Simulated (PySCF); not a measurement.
Rock-salt MgO: Hartree–Fock at its full settings (triple-zeta basis on a 3×3×3 k mesh, corrected towards quadruple-zeta and a 4×4×4 mesh; GTH-HF pseudopotentials) and at cheaper ones, in a cell of 2 atoms.

```tsv
level and setting	equilibrium lattice constant a (Å)	bulk modulus B0 (GPa)
Hartree–Fock (PySCF)	4.181	183
Hartree–Fock/GTH-SZV (2×2×2 k mesh) (PySCF)	4.219	207
Hartree–Fock/STO-3G (Γ point alone) (PySCF)	…	…
```

Q: Some entries are withheld; supply them.

A: 
- Hartree–Fock/STO-3G (Γ point alone) (PySCF), equilibrium lattice constant a (Å): 4.084
- Hartree–Fock/STO-3G (Γ point alone) (PySCF), bulk modulus B0 (GPa): 415

Largest shifts from the full settings: lattice constant a -2.32 % (Hartree–Fock/STO-3G (Γ point alone)), against a difference of -0.19 % of the full result from the reference 4.189 Å (measured, static lattice: zero-point anharmonic expansion removed; as tabulated in Mejia-Rodriguez and Trickey (2018), arXiv:1807.09216); bulk modulus +127 % (Hartree–Fock/STO-3G (Γ point alone)), against a difference of +7.6 % of the full result from the reference 170 GPa (measured, 0 K value with the zero-point phonon effect removed; as tabulated in Mejia-Rodriguez and Trickey (2018), arXiv:1807.09216).

Run with cheap settings on purpose, which may leave them unconverged: Hartree–Fock/GTH-SZV (2×2×2 k mesh), Hartree–Fock/STO-3G (Γ point alone). The treatment of the core changes too: GTH-SZV uses GTH-PADE pseudopotentials, and STO-3G all electrons.
